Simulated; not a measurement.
According to plane-wave PAW PBEsol, BN in the zinc blende structure (F-43m) relaxes to a = 3.605 Å. B has 4 nearest neighbours from 1.56 Å (tetrahedral); N has 4 nearest neighbours from 1.56 Å (tetrahedral). Its formation energy from the elements is -1.34 eV/atom, with no fitted shifts.

It is gapped at this level: 4.29 eV (indirect). The valence maximum lies at Γ and the conduction minimum at X (3 equivalent valleys). HSE06 on the same cell gives 5.79 eV. Electrons at the band edge weigh 0.29, 0.29, 0.89 mₑ (principal values).

An equation-of-state fit gives a bulk modulus of 385 GPa. The relaxed-ion elastic constants in GPa are C11 = 792, C12 = 181, C44 = 455. The elastic constants imply a Debye temperature near 1900 K. Perturbation theory gives ε∞ = 4.63. Born charges are B +1.90, N -1.90 e.

Measured, for comparison: gap (eV) 6.20 [room temperature; 300 K; as given in arXiv:1206.3780] against 4.29; HSE06 5.79; a (Å) 3.593 [static lattice; 0 K; as given in Tamar Goldzak, Xiao Wang, Hong-Zhou Ye et al., The Journal of Chemical Physics (2022), arXiv:2208.04865] against 3.605; B₀ (GPa) 410 [static lattice; 0 K; as given in Daniel Mejia-Rodriguez, S. B. Trickey, Physical review. B. (2018), arXiv:1807.09216] against 385. The calculation is for a static lattice.

The cell was relaxed with PBEsol under the symmetry of its start. The references are the lowest solids computed at this level, not always the standard phases (solids in place of the gases).

Potentials: the earlier of the program's two PAW sets. The files were generated under PBE; for other functionals the program regenerates the frozen cores, and for LDA and PBEsol the local potential too.
